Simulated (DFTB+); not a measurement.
DFTB+ input (SCC-DFTB): The folder sk holds the Slater-Koster set scc that CP2K ships.

```
Geometry = xyzFormat {
10

N     -0.01145875    -0.00903780     1.39223881
C      0.01263897     0.00996867    -1.53563569
C     -0.00474267     1.12265867     0.67570418
C     -0.00625950    -1.13133635     0.66105976
C      0.00517208    -1.15387594    -0.73066420
C      0.00673140     1.16326450    -0.71560952
H     -0.00886093     2.04844858     1.25811413
H     -0.01162882    -2.06460934     1.23139120
H      0.00828127    -2.14459563    -1.19613558
H      0.01117802     2.15994364    -1.16816858
}
Hamiltonian = DFTB {
  SCC = Yes
  SCCTolerance = 1e-8
  MaxSCCIterations = 300
  Charge = -1
  SlaterKosterFiles = Type2FileNames {
    Prefix = "sk/"
    Separator = ""
    Suffix = ".spl"
    LowerCaseTypeName = Yes
  }
  MaxAngularMomentum {
    C = "p"
    H = "s"
    N = "p"
  }
  Filling = Fermi { Temperature [K] = 0 }
}
ParserOptions { ParserVersion = 14 }
```

Output:

```
|===============================================================================
|
|  DFTB+ development version
|
|  Copyright (C) 2006 - 2025  DFTB+ developers group
|
|===============================================================================
|
|  When publishing results obtained with DFTB+, please cite the following
|  reference:
|
|    Recent Developments in DFTB+, a Software Package for Efficient Atomistic
|    Quantum Mechanical Simulations, J. Phys. Chem. A 129, 5373−5390 (2025).
|    [https://doi.org/10.1021/acs.jpca.5c01146]
|
|  You should also cite additional publications crediting the parametrization
|  data you use. Please consult the documentation of the SK-files for the
|  references.
|
|===============================================================================

Reading input file 'dftb_in.hsd'
Parser version: 14

--------------------------------------------------------------------------------
Reading SK-files:
./sk/nn.spl
./sk/nc.spl
./sk/nh.spl
./sk/cc.spl
./sk/ch.spl
./sk/hh.spl
Done.

Processed input in HSD format written to 'dftb_pin.hsd'

Starting initialization...
--------------------------------------------------------------------------------
WARNING!
-> Dipole printed for a charged system : origin dependent quantity
Mode:                        Static calculation
Self consistent charges:     Yes
SCC-tolerance:                 0.100000E-07
Max. scc iterations:                    300
Shell resolved Hubbard:      No
Spin polarisation:           No
Nr. of up electrons:            15.000000
Nr. of down electrons:          15.000000
Periodic boundaries:         No
Electronic solver:           Relatively robust
Mixer:                       Broyden mixer
Mixing parameter:                  0.200000
Nr. of chrg. vec. in memory:            300
Max. SCC-cycles:                        300
Electronic temperature:              0.100000E-07 H      0.272114E-06 eV
Initial charges:             Set automatically (system chrg:  -0.100E+01)
Included shells:             N:  s, p
                             C:  s, p
                             H:  s
Extra options:
                             Mulliken analysis

--------------------------------------------------------------------------------

***  Geometry step: 0

 iSCC Total electronic   Diff electronic      SCC error
    1   -0.12847953E+02    0.00000000E+00    0.79873784E+00
    2   -0.12877981E+02   -0.12847953E+02    0.44535689E+00
    3   -0.12888599E+02   -0.30027958E-01    0.75563083E-01
    4   -0.12889156E+02   -0.10617104E-01    0.62094025E-02
    5   -0.12889159E+02   -0.55716478E-03    0.78878435E-03
    6   -0.12889159E+02   -0.32755472E-05    0.29611005E-04
    7   -0.12889159E+02   -0.32294729E-07    0.21672939E-04
    8   -0.12889159E+02   -0.11180390E-09    0.12024539E-05
    9   -0.12889159E+02   -0.65353944E-10    0.94516688E-06
>> Charges saved for restart in charges.bin
   10   -0.12889159E+02   -0.92370556E-13    0.71164585E-09

Total Energy:                      -12.4162166491 H         -337.8624 eV
Extrapolated to 0K:                -12.4162166491 H         -337.8624 eV
Total Mermin free energy:          -12.4162166491 H         -337.8624 eV
Force related energy:              -12.4162166491 H         -337.8624 eV

 Fermi distribution function

Calculation with static geometry

********************************************************************************
 iSCC Total electronic   Diff electronic      SCC error
   10   -0.12889159E+02   -0.92370556E-13    0.71164585E-09
********************************************************************************

 Total charge:    -1.00000000

 Atomic gross charges (e)
 Atom           Charge
    1      -0.30618720
    2      -0.51467123
    3       0.01919528
    4       0.01919528
    5      -0.05828352
    6      -0.05828352
    7      -0.02639221
    8      -0.02639221
    9      -0.02409033
   10      -0.02409033

Nr. of electrons (up):     30.00000000
Atom populations (up)
 Atom       Population
    1       5.30618720
    2       4.51467123
    3       3.98080472
    4       3.98080472
    5       4.05828352
    6       4.05828352
    7       1.02639221
    8       1.02639221
    9       1.02409033
   10       1.02409033

l-shell populations (up)
 Atom Sh.   l       Population
    1   1   0       1.49105765
    1   2   1       3.81512956
    2   1   0       1.46009241
    2   2   1       3.05457882
    3   1   0       1.17689163
    3   2   1       2.80391310
    4   1   0       1.17689162
    4   2   1       2.80391310
    5   1   0       1.20755048
    5   2   1       2.85073305
    6   1   0       1.20755047
    6   2   1       2.85073304
    7   1   0       1.02639221
    8   1   0       1.02639221
    9   1   0       1.02409033
   10   1   0       1.02409033

Orbital populations (up)
 Atom Sh.   l   m       Population  Label
    1   1   0   0       1.49105765  s
    1   2   1  -1       1.01658565  p_y
    1   2   1   0       1.60769729  p_z
    1   2   1   1       1.19084662  p_x
    2   1   0   0       1.46009241  s
    2   2   1  -1       0.86274560  p_y
    2   2   1   0       1.46160900  p_z
    2   2   1   1       0.73022423  p_x
    3   1   0   0       1.17689163  s
    3   2   1  -1       0.87671196  p_y
    3   2   1   0       0.90884579  p_z
    3   2   1   1       1.01835535  p_x
    4   1   0   0       1.17689162  s
    4   2   1  -1       0.87685165  p_y
    4   2   1   0       0.90870599  p_z
    4   2   1   1       1.01835546  p_x
    5   1   0   0       1.20755048  s
    5   2   1  -1       0.92668286  p_y
    5   2   1   0       0.90291731  p_z
    5   2   1   1       1.02113288  p_x
    6   1   0   0       1.20755047  s
    6   2   1  -1       0.92590313  p_y
    6   2   1   0       0.90369770  p_z
    6   2   1   1       1.02113221  p_x
    7   1   0   0       1.02639221  s
    8   1   0   0       1.02639221  s
    9   1   0   0       1.02409033  s
   10   1   0   0       1.02409033  s

Fermi level:                         0.1281044131 H            3.4859 eV
Band energy:                        -5.1786307015 H         -140.9177 eV
TS:                                  0.0000000000 H            0.0000 eV
Band free energy (E-TS):            -5.1786307015 H         -140.9177 eV
Extrapolated E(0K):                 -5.1786307015 H         -140.9177 eV
Input / Output electrons (q):     30.0000000000     30.0000000000

Energy H0:                         -13.0338872810 H         -354.6701 eV
Energy SCC:                          0.1447282518 H            3.9383 eV
Total Electronic energy:           -12.8891590293 H         -350.7319 eV
Repulsive energy:                    0.4729423802 H           12.8694 eV
Total energy:                      -12.4162166491 H         -337.8624 eV
Extrapolated to 0:                 -12.4162166491 H         -337.8624 eV
Total Mermin free energy:          -12.4162166491 H         -337.8624 eV
Force related energy:              -12.4162166491 H         -337.8624 eV

Non-constrained calculation

SCC converged

Warning: dipole moment is not defined absolutely!
Dipole moment:   -0.00723646   -0.00570758    0.87923018 au
Dipole moment:   -0.01839324   -0.01450722    2.23478038 Debye
```

The dipole moment of an ion depends on the origin.
